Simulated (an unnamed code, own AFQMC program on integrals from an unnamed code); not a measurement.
# C₂H (quartet): AFQMC on the coupled-cluster ladder, cc-pVDZ

How near does AFQMC come to the top of the ladder for C₂H (quartet)?

The runs use the unnamed code, Gaussian basis, and an in-house AFQMC program on its integrals; all values are calculated; cc-pVDZ, frozen cores.

The runs, in order: PBE (unrestricted); r2SCAN (unrestricted); PBE0 (unrestricted); CCSD(T) on UHF; B3LYP (unrestricted); wB97M-V (unrestricted); B2PLYP (unrestricted); CCSDT(Q) on UHF; CCSDTQ on UHF; CCSD(T) on UHF; CCSD(T) on UHF; Free-projection AFQMC, CID trial on UHF; Phaseless AFQMC, first-order trial on UHF.

2 further runs of the same task are left out: 2 that didn't finish.

### 1 What is computed

The geometry is a PBE0/def2-TZVP stationary point (not a proven minimum) of the parent state, kept for this charge and spin.

3 atoms, charge 0, spin multiplicity 4.

Atoms are counted from 1 here; the program's logs count them from 0.

Bond lengths: C1–C2 1.200 Å, C1–H3 1.066 Å. Angles: C2–C1–H3 180.0°.

### 2 PBE (unrestricted)

Input file in.yaml:

```yaml
crystal:
  periodic: [false, false, false]
  atoms:
    - {symbol: C, position_ang: [0.000000, 0.000000, 0.044733]}
    - {symbol: C, position_ang: [0.000000, 0.000000, -1.155483]}
    - {symbol: H, position_ang: [0.000000, 0.000000, 1.110750]}
basis:
  gaussian: {orbitals: cc-pVDZ}
magnetization: {spin_polarized: true, initial_magnetization: 3}
hamiltonian: {xc: {name: PBE}}
output: {orbitals: {seedname: orbitals}}
```

On the command line:

```console
$ dft run in.yaml --threads 1 --pin off --events-out ev --progress --plain --max-ram 8192MiB --backend cpu
```

Log:

```text
Functional definition: PBE
  name "PBE"
  cite "Perdew, Burke & Ernzerhof, Phys. Rev. Lett. 77, 3865 (1996) doi:10.1103/PhysRevLett.77.3865"
  parent pbe
  parameter kappa = 0.804
  parameter beta = 0.06672455060314922
  exchange = pbe_x(kappa = kappa, mu = beta*pi^2/3)
  correlation = pbe_c(beta = beta)
418 factors; their error is unknown
mean field evaluation 1: about -2072.2212 eV, gradient 2.3e1 eV
mean field evaluation 2: about -2067.3785 eV, gradient 3.5e1 eV
mean field evaluation 4: about -2076.1828 eV, gradient 3.5e0 eV
mean field evaluation 8: about -2076.2273 eV, gradient 1.6e-1 eV
mean field evaluation 16: about -2076.2274 eV, gradient 8.4e-5 eV
mean field evaluation 32: about -2074.6196 eV, gradient 8.7e-1 eV
mean field evaluation 64: about -2074.7138 eV, gradient 1.5e0 eV
mean field evaluation 96: about -2076.2274 eV, gradient 8.1e-6 eV
mean field -2076.22743959 eV, -76.2999510875 hartree, gradient 8.1e-6 eV, S^2 3.760850; 10 other end points of the search recorded, 0 dependent functions left out
reference -2076.22745782 eV, -76.2999517572 hartree; 8, 5 occupied and 25, 28 virtual orbitals, 418 factors
Total energy: -2076.22745782 eV, -76.2999517572 hartree
```

Wall time 1.8 s (1 thread of AMD EPYC 7R13 (Zen 3), shared host); peak memory 1.5 GiB.

From the report: ⟨S²⟩ of the determinant 3.761 (pure quartet: 3.75).

### 3 r2SCAN (unrestricted)

in.yaml, as its differences from that of step 2:

```diff
@@ -9,3 +9,2 @@
 magnetization: {spin_polarized: true, initial_magnetization: 3}
-hamiltonian: {xc: {name: PBE}}
-output: {orbitals: {seedname: orbitals}}
+hamiltonian: {xc: {name: r2SCAN}}
```

Same command.

Log:

```text
Functional definition: r2SCAN
  name "r2SCAN"
  cite "Furness, Kaplan, Ning, Perdew & Sun, J. Phys. Chem. Lett. 11, 8208 (2020) doi:10.1021/acs.jpclett.0c02405"
  cite "Furness, Kaplan, Ning, Perdew & Sun, J. Phys. Chem. Lett. 11, 9248 (2020) doi:10.1021/acs.jpclett.0c03077"
  parent r2scan
  parameter k0 = 0.174
  parameter k1 = 0.065
  parameter a1 = 4.9479
  exchange = r2scan_x(k0 = k0, k1 = k1, a1 = a1)
  correlation = r2scan_c
418 factors; their error is unknown
mean field evaluation 1: about -2074.7609 eV, gradient 2.1e1 eV
mean field evaluation 2: about -2075.1897 eV, gradient 2.3e1 eV
mean field evaluation 4: about -2078.1308 eV, gradient 2.7e0 eV
mean field evaluation 8: about -2078.1553 eV, gradient 3.7e-2 eV
mean field evaluation 16: about -2074.7609 eV, gradient 2.1e1 eV
mean field evaluation 32: about -2077.3746 eV, gradient 1.3e0 eV
mean field -2078.15536504 eV, -76.3708010409 hartree, gradient 8.5e-5 eV, S^2 3.774547; 4 other end points of the search recorded, 0 dependent functions left out
reference -2078.15537083 eV, -76.3708012537 hartree; 8, 5 occupied and 25, 28 virtual orbitals, 418 factors
Total energy: -2078.15537083 eV, -76.3708012537 hartree
```

Run time: 1.6 s. Hardware: 1 thread of AMD EPYC 7R13 (Zen 3), shared host; peak memory 1.5 GiB.

From the report: ⟨S²⟩ of the determinant 3.775 (pure quartet: 3.75).

### 4 PBE0 (unrestricted)

in.yaml, as its differences from that of step 3:

```diff
@@ -9,2 +9,3 @@
 magnetization: {spin_polarized: true, initial_magnetization: 3}
-hamiltonian: {xc: {name: r2SCAN}}
+hamiltonian: {xc: {name: PBE0}}
+output: {orbitals: {seedname: orbitals}}
```

Same command.

Log, cut to the lines that bear on the results:

```text
Functional definition: PBE0
  name "PBE0"
  cite "Adamo & Barone, J. Chem. Phys. 110, 6158 (1999) doi:10.1063/1.478522"
  cite "Perdew, Burke & Ernzerhof, Phys. Rev. Lett. 77, 3865 (1996) doi:10.1103/PhysRevLett.77.3865"
  parent pbe
[...]
310 factors; integrals over basis functions are off by at most 1.3e-3 eV
[...]
mean field -2076.60474974 eV, -76.3138169797 hartree, gradient 2.3e-5 eV, S^2 3.765739; 4 other end points of the search recorded, 0 dependent functions left out
reference -2076.60476369 eV, -76.3138174922 hartree; 8, 5 occupied and 25, 28 virtual orbitals, 310 factors
Total energy: -2076.60476369 eV, -76.3138174922 hartree
```

Wall time 1 s (1 thread of AMD EPYC 7R13 (Zen 3), shared host); peak memory 1.5 GiB.

From the report: ⟨S²⟩ of the determinant 3.766 (pure quartet: 3.75).

### 5 CCSD(T) on UHF

in.yaml, as its differences from that of step 4:

```diff
@@ -9,3 +9,2 @@
 magnetization: {spin_polarized: true, initial_magnetization: 3}
-hamiltonian: {xc: {name: PBE0}}
-output: {orbitals: {seedname: orbitals}}
+correlation: {method: ccsd_t, electrons: outside_noble_gas, hamiltonian_folder: ham}
```

On the command line:

```console
$ dft run in.yaml --threads 1 --pin off --events-out ev --progress --plain --max-ram 24576MiB --backend cuda --devices 0, --max-vram 18GiB
```

Log, cut to the lines that bear on the results:

```text
Functional definition: HF
  name "HF"
  cite "Fock, Z. Phys. 61, 126 (1930) doi:10.1007/BF01340294"
  parent pbe
[...]
310 factors; integrals over basis functions are off by at most 1.3e-3 eV
[...]
mean field -2067.84322212 eV, -75.9918367784 hartree, gradient 1.9e-6 eV, S^2 3.839287; 12 other end points of the search recorded, 0 dependent functions left out
determinant -2067.84322212 eV, -75.9918367784 hartree, with singles and doubles -2073.10099980 eV, -76.1850565444 hartree
determinant -2066.90580215 eV, -75.9573872300 hartree, with singles and doubles -2072.08852732 eV, -76.1478488668 hartree
determinant -2066.52951406 eV, -75.9435588976 hartree, with singles and doubles -2071.50997841 eV, -76.1265875866 hartree
2 core orbitals not correlated: weight in the atoms' cores, before any rotation towards them, 1.000 or more for the frozen orbitals, at most 0.000 for the correlated occupied ones
reference -2067.84322212 eV, -75.9918367784 hartree; 6, 3 occupied and 25, 28 virtual orbitals, 310 factors
second order -4.34300550 eV of doubles, -0.00000000 eV of singles
cycle   1  -5.26147629 eV  change   -3.7e-3 eV  update   7.3e-3
[...]
cycle  11  -5.29654766 eV  change   -7.0e-7 eV  update   3.7e-6
perturbative correction -0.25137530 eV, -0.0092378718 hartree
Total energy: -2073.39114507 eV, -76.1957191864 hartree
```

Run time: 4.8 s. Hardware: 1 × NVIDIA H100 80GB HBM3 with 1 thread of AMD EPYC 7R13 (Zen 3), shared host; peak host memory 1.5 GiB.

From the report: ⟨S²⟩ of the determinant 3.839 (pure quartet: 3.75); correlation -5.5479 eV; T1 0.028; largest double amplitude 0.24.

This run also writes the integrals to the folder ham.

### 6 B3LYP (unrestricted)

in.yaml, as its differences from that of step 5:

```diff
@@ -9,2 +9,2 @@
 magnetization: {spin_polarized: true, initial_magnetization: 3}
-correlation: {method: ccsd_t, electrons: outside_noble_gas, hamiltonian_folder: ham}
+hamiltonian: {xc: {name: B3LYP}}
```

On the command line:

```console
$ dft run in.yaml --threads 1 --pin off --events-out ev --progress --plain --max-ram 8192MiB --backend cpu
```

Log, cut to the lines that bear on the results:

```text
Functional definition: B3LYP
  name "B3LYP"
  cite "Stephens, Devlin, Chabalowski & Frisch, J. Phys. Chem. 98, 11623 (1994) doi:10.1021/j100096a001"
  cite "Becke, Phys. Rev. A 38, 3098 (1988) doi:10.1103/PhysRevA.38.3098"
  cite "Lee, Yang & Parr, Phys. Rev. B 37, 785 (1988) doi:10.1103/PhysRevB.37.785"
  cite "Vosko, Wilk & Nusair, Can. J. Phys. 58, 1200 (1980) doi:10.1139/p80-159"
[...]
310 factors; integrals over basis functions are off by at most 1.3e-3 eV
[...]
mean field -2079.11300529 eV, -76.4059936710 hartree, gradient 1.3e-5 eV, S^2 3.759840; 4 other end points of the search recorded, 0 dependent functions left out
reference -2079.11313972 eV, -76.4059986111 hartree; 8, 5 occupied and 25, 28 virtual orbitals, 310 factors
Total energy: -2079.11313972 eV, -76.4059986111 hartree
```

Run time: 1.3 s. Hardware: 1 thread of AMD EPYC 7R13 (Zen 3), shared host; peak memory 1.5 GiB.

From the report: ⟨S²⟩ of the determinant 3.760 (pure quartet: 3.75).

### 7 wB97M-V (unrestricted)

in.yaml, as its differences from that of step 6:

```diff
@@ -9,2 +9,3 @@
 magnetization: {spin_polarized: true, initial_magnetization: 3}
-hamiltonian: {xc: {name: B3LYP}}
+hamiltonian: {xc: {name: wB97M-V}}
+output: {orbitals: {seedname: orbitals}}
```

Launched as before.

Log, cut to the lines that bear on the results:

```text
Functional definition: wB97M-V
  name "wB97M-V"
  cite "Mardirossian & Head-Gordon, J. Chem. Phys. 144, 214110 (2016) doi:10.1063/1.4952647"
  cite "Becke, J. Chem. Phys. 107, 8554 (1997) doi:10.1063/1.475007"
  cite "Vydrov & Van Voorhis, J. Chem. Phys. 133, 244103 (2010) doi:10.1063/1.3521275"
  # Of w^i u^j: cxij and so on, Table III.
[...]
  gx(w, u) = 1 - cx + cx01*u + cx10*w
  gss(w, u) = css00 + css04*u^4 + css10*w + css20*w^2 + css43*w^4*u^3
  gos(w, u) = cos00 + cos10*w + (cos20 + cos21*u)*w^2 + (cos60 + cos61*u)*w^6
[...]
      + integral(e_c_pw_mod_opposite_spin*gos(b97_w_opposite, b97_u_opposite)) + vv10(b, c)
310 factors; integrals over basis functions are off by at most 1.3e-3 eV
98 factors; integrals over basis functions are off by at most 2.8e-5 eV
[...]
mean field -2078.02582818 eV, -76.3660406492 hartree, gradient 1.2e-5 eV, S^2 3.760388; 4 other end points of the search recorded, 0 dependent functions left out
reference -2078.02584991 eV, -76.3660414479 hartree; 8, 5 occupied and 25, 28 virtual orbitals, 310 factors
Total energy: -2078.02584991 eV, -76.3660414479 hartree
```

Wall time 3.1 s (1 thread of AMD EPYC 7R13 (Zen 3), shared host); peak memory 1.5 GiB.

From the report: ⟨S²⟩ of the determinant 3.760 (pure quartet: 3.75).

### 8 B2PLYP (unrestricted)

in.yaml, as its differences from that of step 7:

```diff
@@ -9,3 +9,3 @@
 magnetization: {spin_polarized: true, initial_magnetization: 3}
-hamiltonian: {xc: {name: wB97M-V}}
-output: {orbitals: {seedname: orbitals}}
+hamiltonian: {xc: {name: B2PLYP}}
+correlation: {electrons: outside_noble_gas}
```

The command is unchanged.

Log, cut to the lines that bear on the results:

```text
Functional definition: B2PLYP
  name "B2PLYP"
  cite "Grimme, J. Chem. Phys. 124, 034108 (2006) doi:10.1063/1.2148954"
  cite "Becke, Phys. Rev. A 38, 3098 (1988) doi:10.1103/PhysRevA.38.3098"
  cite "Lee, Yang & Parr, Phys. Rev. B 37, 785 (1988) doi:10.1103/PhysRevB.37.785"
[...]
310 factors; integrals over basis functions are off by at most 1.3e-3 eV
[...]
mean field -2075.28991865 eV, -76.2654978283 hartree, gradient 1.0e-6 eV, S^2 3.770659; 6 other end points of the search recorded, 0 dependent functions left out
2 core orbitals not correlated: weight in the atoms' cores, before any rotation towards them, 1.000 or more for the frozen orbitals, at most 0.000 for the correlated occupied ones
reference -2075.29000579 eV, -76.2655010305 hartree; 6, 3 occupied and 25, 28 virtual orbitals, 310 factors
second order -5.52062426 eV of doubles, -0.00000000 eV of singles
Total energy: -2076.78057434 eV, -76.3202784144 hartree
```

Wall time 1.1 s (1 thread of AMD EPYC 7R13 (Zen 3), shared host); peak memory 1.5 GiB.

From the report: ⟨S²⟩ of the determinant 3.771 (pure quartet: 3.75).

[end of part 1 of 2]
